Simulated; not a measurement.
# CHOSi (doublet): inputs that go wrong at a displaced geometry (v1)

2 inputs are run for CHOSi (doublet) as typed; the log has to tell whether the result can be used and what must change.

Computed with an electronic-structure code, Gaussian basis. Level: the settings change from run to run.

25 further runs of the same task are left out: 9 that didn't finish, 16 set aside as unsound or not needed.

## 1. The system

The geometry is a PBE0/def2-TZVP stationary point (not a proven minimum) with its atoms shifted at random (size 0.040 Å).

4 atoms, charge 0, spin multiplicity 2.

Atoms are counted from 1 here; the program's logs count them from 0.

Bond lengths: O1–C2 1.154 Å, C2–Si3 1.878 Å, Si3–H4 1.465 Å. Angles: O1–C2–Si3 176.1°, C2–Si3–H4 83.9°.

## 2. Try 1

File in.yaml:

```yaml
crystal:
  periodic: [false, false, false]
  atoms:
    - {symbol: O, position_ang: [-0.022023, -0.009388, 1.784532]}
    - {symbol: C, position_ang: [-0.022856, 0.018460, 0.630848]}
    - {symbol: Si, position_ang: [0.025108, -0.052981, -1.245197]}
    - {symbol: H, position_ang: [-0.077669, 1.405320, -1.147259]}
basis:
  gaussian: {orbitals: STO-3G}
magnetization: {spin_polarized: false, initial_magnetization: 1}
correlation: {method: fic_mrcisd_q, electrons: outside_noble_gas, active_space: {window: {electrons: 7, orbitals: 4}}}
scf: {max_iter: 3}
```

Command:

```bash
> dft run in.yaml --threads 1 --pin off --events-out ev --progress --plain --max-ram 2393MiB
```

Log:

```text
Error: invalid value for `basis.gaussian`: such a run doesn't read scf.max_iter; remove what it names
```

Run time: 0.03 s. Hardware: 1 thread of Arm Neoverse V1, shared host.

Diagnosis: The run was refused. The input holds a key that the program doesn't read here. To mend it, remove it or spell it as the reference does.

## 3. Try 2

File in.yaml:

```yaml
crystal:
  periodic: [false, false, false]
  atoms:
    - {symbol: O, position_ang: [-0.022023, -0.009388, 1.784532]}
    - {symbol: C, position_ang: [-0.022856, 0.018460, 0.630848]}
    - {symbol: Si, position_ang: [0.025108, -0.052981, -1.245197]}
    - {symbol: H, position_ang: [-0.077669, 1.405320, -1.147259]}
basis:
  gaussian: {orbitals: def2-TZVPP}
magnetization: {spin_polarized: false, initial_magnetization: 1}
correlation: {method: ccsdtq, electrons: all}
output: {forces: true}
```

Same command.

Log:

```text
Functional definition: HF
  name "HF"
  cite "Fock, Z. Phys. 61, 126 (1930) doi:10.1007/BF01340294"
  parent pbe
  exchange = exact_x
  correlation = 0
1460 factors; integrals over basis functions are off by at most 2.4e-7 eV
mean field evaluation 1: about -10943.3499 eV, gradient 2.7e1 eV
mean field evaluation 2: about -10943.3540 eV, gradient 2.7e1 eV
mean field evaluation 4: about -10945.2303 eV, gradient 3.3e0 eV
mean field evaluation 8: about -10945.2858 eV, gradient 1.4e-1 eV
mean field evaluation 16: about -10945.2756 eV, gradient 7.7e-1 eV
mean field evaluation 32: about -10942.9643 eV, gradient 5.0e-2 eV
mean field evaluation 64: about -10933.8311 eV, gradient 1.5e0 eV
mean field evaluation 96: about -10936.2613 eV, gradient 1.2e-1 eV
mean field -10945.28619241 eV, -402.2318485896 hartree, gradient 4.9e-6 eV, S^2 0.750000; 1 other end points of the search recorded, 0 dependent functions left out
mean field evaluation 128: about -10945.3228 eV, gradient 2.5e0 eV
determinant -10945.28619241 eV, -402.2318485896 hartree, with singles and doubles -10963.72481403 eV, -402.9094554361 hartree
determinant -10942.96427988 eV, -402.1465198780 hartree, with singles and doubles -10961.49722865 eV, -402.8275931832 hartree
reference -10945.28619241 eV, -402.2318485896 hartree; 15, 14 occupied and 103, 104 virtual orbitals, 1460 factors
```

Run time: 99 s. Hardware: 1 thread of Arm Neoverse V1, shared host.

Diagnosis: The run was cut at its time limit. The job is too large for the time given. Cure: a smaller basis or space, or a lower level; a longer limit helps only where the log shows it near its end.

## 4. How the runs ended

| try | level | ended | cause | time |
| --- | --- | --- | --- | --- |
| 1 | MRCISD+Q(7,4)/STO-3G | refused | the input holds a key that the program doesn't read here | 0.03 s |
| 2 | CCSDTQ on ROHF/def2-TZVPP | cut at its time limit | the job is too large for the time given | 99 s |

1 refused, 1 cut at its time limit.
